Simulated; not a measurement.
# AlSi (doublet): correlated methods under varied settings at distance Si1–Al2 = 3.828 Å

What do other methods and options give for AlSi (doublet) at this geometry, and how long do they take?

Method: the settings change from run to run; program: unnamed code, Gaussian basis.

30 further runs of the same task are left out: 6 for a known fault of the program, 17 that didn't finish, 7 set aside as unsound or not needed.

## Step 1: The system

The geometry derives from a PBE0/def2-TZVP stationary point (not a proven minimum). One bond is set to the value named and the two fragments are kept rigid.

2 atoms, charge 0, spin multiplicity 2.

Atoms are counted from 1 here; the program's logs count them from 0.

No contacts short enough for the rule that draws bonds.

## Step 2: CCSD on UHF/cc-pVDZ

in.yaml

```yaml
crystal:
  periodic: [false, false, false]
  atoms:
    - {symbol: Si, position_ang: [0.000000, 0.000000, 0.000000]}
    - {symbol: Al, position_ang: [0.000000, 0.000000, 3.828000]}
basis:
  gaussian: {orbitals: cc-pVDZ}
magnetization: {spin_polarized: true, initial_magnetization: 1}
correlation: {method: ccsd, electrons: outside_noble_gas}
```

Started as:

```console
$ dft run in.yaml --threads 1 --pin off --events-out ev --progress --plain --max-ram 2393MiB
```

What it wrote, shortened:

```text
Functional definition: HF
  name "HF"
  cite "Fock, Z. Phys. 61, 126 (1930) doi:10.1007/BF01340294"
  parent pbe
[...]
367 factors; integrals over basis functions are off by at most 6.5e-4 eV
[...]
mean field -14441.94681770 eV, -530.7317564474 hartree, gradient 1.1e-6 eV, S^2 1.800460; 48 other end points of the search recorded, 0 dependent functions left out
determinant -14441.94681770 eV, -530.7317564474 hartree, with singles and doubles -14445.03540258 eV, -530.8452598481 hartree
determinant -14441.78061349 eV, -530.7256485553 hartree, with singles and doubles -14444.86844400 eV, -530.8391242333 hartree
determinant -14441.74146424 eV, -530.7242098467 hartree, with singles and doubles -14444.98084911 eV, -530.8432550453 hartree
determinant -14441.73111720 eV, -530.7238296001 hartree, with singles and doubles -14444.81121523 eV, -530.8370211149 hartree
determinant -14441.69303450 eV, -530.7224300868 hartree, with singles and doubles -14444.77074953 eV, -530.8355340280 hartree
determinant -14441.66764526 eV, -530.7214970493 hartree, with singles and doubles -14444.79426996 eV, -530.8363983877 hartree
determinant -14441.49070824 eV, -530.7149947337 hartree, with singles and doubles -14444.58905529 eV, -530.8288568879 hartree
determinant -14441.46435957 eV, -530.7140264379 hartree, with singles and doubles -14444.76312830 eV, -530.8352539527 hartree
[...]
determinant -14441.69303450 eV, -530.7224300868 hartree, with singles and doubles -14444.77049593 eV, -530.8355247082 hartree
determinant -14441.66764526 eV, -530.7214970493 hartree, with singles and doubles -14444.81367737 eV, -530.8371115970 hartree
determinant -14441.49070824 eV, -530.7149947337 hartree, with singles and doubles -14444.60452769 eV, -530.8294254880 hartree
determinant -14441.46435957 eV, -530.7140264379 hartree, with singles and doubles -14444.79231506 eV, -530.8363265466 hartree
determinant -14441.45720871 eV, -530.7137636487 hartree, with singles and doubles -14444.59692615 eV, -530.8291461364 hartree
determinant -14441.43720124 eV, -530.7130283877 hartree, with singles and doubles -14444.50715957 eV, -530.8258472755 hartree
determinant -14441.07054323 eV, -530.6995539547 hartree, with singles and doubles -14444.65317732 eV, -530.8312133288 hartree
determinant -14441.04159688 eV, -530.6984901956 hartree, with singles and doubles -14444.93375648 eV, -530.8415244229 hartree
determinant -14439.64480400 eV, -530.6471590042 hartree, with singles and doubles -14443.99600798 eV, -530.8070628012 hartree
10 core orbitals not correlated: weight in the atoms' cores, before any rotation towards them, 1.000 or more for the frozen orbitals, at most 0.000 for the correlated occupied ones
reference -14441.94681770 eV, -530.7317564474 hartree; 4, 3 occupied and 22, 23 virtual orbitals, 367 factors
second order -2.11238834 eV of doubles, -0.00000000 eV of singles
cycle   1  -3.09148230 eV  change   -1.1e-6 eV  update   2.7e-6
WARN: the results are in doubt because among natural orbitals full CI differs from the method by +0.182 eV
Total energy: -14445.03830000 eV, -530.8453663264 hartree
In doubt: among natural orbitals full CI differs from the method by +0.182 eV
```

It took 22 s on 1 thread of Arm Neoverse N1, shared host.

From the report: ⟨S²⟩ of the determinant 1.800 (pure doublet: 0.75); correlation -3.0915 eV; T1 0.028; largest double amplitude 0.08. The determinant is far from a pure spin state, so its energy mixes those of several spin states (harmless only where they are near-degenerate, as at dissociation). The program marks this result as in doubt; its last lines say why.

## Step 3: CASSCF(3,8)/cc-pVDZ

in.yaml

```yaml
crystal:
  periodic: [false, false, false]
  atoms:
    - {symbol: Si, position_ang: [0.000000, 0.000000, 0.000000]}
    - {symbol: Al, position_ang: [0.000000, 0.000000, 3.828000]}
basis:
  gaussian: {orbitals: cc-pVDZ}
magnetization: {spin_polarized: false, initial_magnetization: 1}
correlation: {active_space: {window: {electrons: 3, orbitals: 8}, states: [{multiplicity: 2, weights: [1, 1, 0.5]}, {multiplicity: 4, weights: [1]}]}}
accuracy: high
output: {forces: true}
```

The command is unchanged.

What it wrote, shortened:

```text
Functional definition: HF
  name "HF"
  cite "Fock, Z. Phys. 61, 126 (1930) doi:10.1007/BF01340294"
  parent pbe
[...]
671 factors; integrals over basis functions are off by at most 2.6e-9 eV
[...]
mean field -14440.94936439 eV, -530.6951007143 hartree, gradient 2.7e-8 eV, S^2 0.750000; 15 other end points of the search recorded, 0 dependent functions left out
reference -14440.94936439 eV, -530.6951007143 hartree; 14, 13 occupied and 22, 23 virtual orbitals, 671 factors
state -14442.01937119 eV, -530.7344227389 hartree
state -14441.91388821 eV, -530.7305463109 hartree
state -14441.66262004 eV, -530.7213123760 hartree
state -14442.23844599 eV, -530.7424735893 hartree
[...]
Total energy: -14442.00086155 eV, -530.7337425220 hartree
Atom 0 at     0.000000     0.000000     0.000000 Å, force     0.000000     0.000000     0.656656 eV/Å
Atom 1 at     0.000000     0.000000     3.828000 Å, force    -0.000000    -0.000000    -0.656656 eV/Å
Dipole moment:    -0.000000     0.000000     0.417036 e Å
```

It took 16 s on 1 thread of Arm Neoverse N1, shared host.

From the report: 224 determinants; active occupations (of the averaged states) 1.34, 0.70, 0.69, 0.20, 0.04, 0.03, 0.00, 0.00.

## Step 4: NEVPT2(1,5)/6-31++G**

in.yaml

```yaml
crystal:
  periodic: [false, false, false]
  atoms:
    - {symbol: Si, position_ang: [0.000000, 0.000000, 0.000000]}
    - {symbol: Al, position_ang: [0.000000, 0.000000, 3.828000]}
basis:
  gaussian: {orbitals: "6-31++G**"}
magnetization: {spin_polarized: false, initial_magnetization: 1}
correlation: {method: sc_nevpt2, electrons: outside_noble_gas, active_space: {window: {electrons: 1, orbitals: 5}}}
```

Same command.

What it wrote, shortened:

```text
Functional definition: HF
  name "HF"
  cite "Fock, Z. Phys. 61, 126 (1930) doi:10.1007/BF01340294"
  parent pbe
[...]
370 factors; integrals over basis functions are off by at most 3.0e-4 eV
[...]
mean field -14440.05115492 eV, -530.6620921249 hartree, gradient 6.0e-6 eV, S^2 0.750000; 16 other end points of the search recorded, 0 dependent functions left out
reference -14440.05115492 eV, -530.6620921249 hartree; 14, 13 occupied and 32, 33 virtual orbitals, 370 factors
state -14440.05115492 eV, -530.6620921249 hartree
state -14440.05115492 eV, -530.6620921249 hartree; corrected -14442.61285003 eV, -530.7562326839 hartree
state -14439.43366801 eV, -530.6393998999 hartree
state -14439.43366801 eV, -530.6393998999 hartree; corrected -14441.79867006 eV, -530.7263121221 hartree
state -14440.05115492 eV, -530.6620921249 hartree; corrected -14442.61285003 eV, -530.7562326839 hartree
WARN: 4 active orbitals are nearly empty or full. The corrections depend on them more than the energy does, and are more stable in an active space without them
Total energy: -14442.61285003 eV, -530.7562326839 hartree
```

Run time: 14 s. Hardware: 1 thread of Arm Neoverse N1, shared host.

From the report: 2 determinants; active occupations 1.00, 0.00, 0.00, 0.00, 0.00. The report marks this result as in doubt.

## Step 5: CCSDT(Q)/B on ROHF/cc-pVDZ

in.yaml

```yaml
crystal:
  periodic: [false, false, false]
  atoms:
    - {symbol: Si, position_ang: [0.000000, 0.000000, 0.000000]}
    - {symbol: Al, position_ang: [0.000000, 0.000000, 3.828000]}
basis:
  gaussian: {orbitals: cc-pVDZ, point_charges: [{charge: 1.00, position_ang: [3.241, 0.863, -0.687]}]}
magnetization: {spin_polarized: false, initial_magnetization: 1}
correlation: {method: ccsdt_q_b, electrons: valence}
accuracy: high
output: {forces: true}
```

Same command.

What it wrote, shortened:

```text
Functional definition: HF
  name "HF"
  cite "Fock, Z. Phys. 61, 126 (1930) doi:10.1007/BF01340294"
  parent pbe
[...]
671 factors; integrals over basis functions are off by at most 2.6e-9 eV
[...]
mean field -14441.86905560 eV, -530.7288987427 hartree, gradient 3.2e-8 eV, S^2 0.750000; 23 other end points of the search recorded, 0 dependent functions left out
[...]
determinant -14441.86905560 eV, -530.7288987427 hartree, with singles and doubles -14445.60654071 eV, -530.8662487874 hartree
determinant -14441.54214493 eV, -530.7168849972 hartree, with singles and doubles -14445.26401545 eV, -530.8536612163 hartree
determinant -14441.40060524 eV, -530.7116835098 hartree, with singles and doubles -14445.23679345 eV, -530.8526608262 hartree
determinant -14440.92378027 eV, -530.6941605152 hartree, with singles and doubles -14444.58090976 eV, -530.8285575451 hartree
[...]
determinant -14441.40060524 eV, -530.7116835098 hartree, with singles and doubles -14445.23780496 eV, -530.8526979984 hartree
[...]
unrestricted determinant -14442.69067837 eV, -530.7590928227 hartree, S^2 1.8045
10 core orbitals not correlated: weight in the atoms' cores, before any rotation towards them, 1.000 or more for the frozen orbitals, at most 0.000 for the correlated occupied ones
reference -14441.86905560 eV, -530.7288987427 hartree; 4, 3 occupied and 22, 23 virtual orbitals, 671 factors
second order -2.63292808 eV of doubles, -0.05442120 eV of singles
cycle   1  -3.31718201 eV  change   -6.3e-1 eV  update   1.1e-1
[...]
cycle  85  -3.97034248 eV  change  -7.6e-11 eV  update  8.6e-10
perturbative correction -0.01801177 eV, -0.0006619204 hartree
[...]
Total energy: -14445.85740985 eV, -530.8754680581 hartree
Atom 0 at     0.000000     0.000000     0.000000 Å, force     0.647110     0.172310     0.719674 eV/Å
Atom 1 at     0.000000     0.000000     3.828000 Å, force    -0.074574    -0.019857    -0.752955 eV/Å
Dipole moment:    -0.312208    -0.083133     1.031943 e Å
```

It took 2.4 min on 1 thread of Arm Neoverse N1, shared host; peak memory 0.49 GiB.

From the report: correlation -3.9884 eV; T1 0.079; largest double amplitude 0.23.

## Step 6: The runs in one table


```
                                             level         correlated  functions  energy (eV)  from FCI (meV)     time
                             CCSD on UHF/cc-pVDZ †  outside noble gas         36  -14445.0383           195.6     22 s
      CASSCF(3,8)/cc-pVDZ (mean of several states)                            36  -14442.0009                     16 s
                           NEVPT2(1,5)/6-31++G** †  outside noble gas         46  -14442.6129                     14 s
CCSDT(Q)/B on ROHF/cc-pVDZ (beside a point charge)            valence         36  -14445.8574                  2.4 min
```

## Step 7: What came out

| quantity | value |
| --- | --- |
| runs | 4 |
| quickest | NEVPT2(1,5)/6-31++G** †, 14 s |
| slowest | CCSDT(Q)/B on ROHF/cc-pVDZ (beside a point charge), 2.4 min |

**Reading.** Total energies in different bases, with other cores or another treatment of relativity can't be set against each other. CCSDT(Q)/B on ROHF/cc-pVDZ (beside a point charge) took 11 times as long as NEVPT2(1,5)/6-31++G** †; the jobs differ in more than the method.
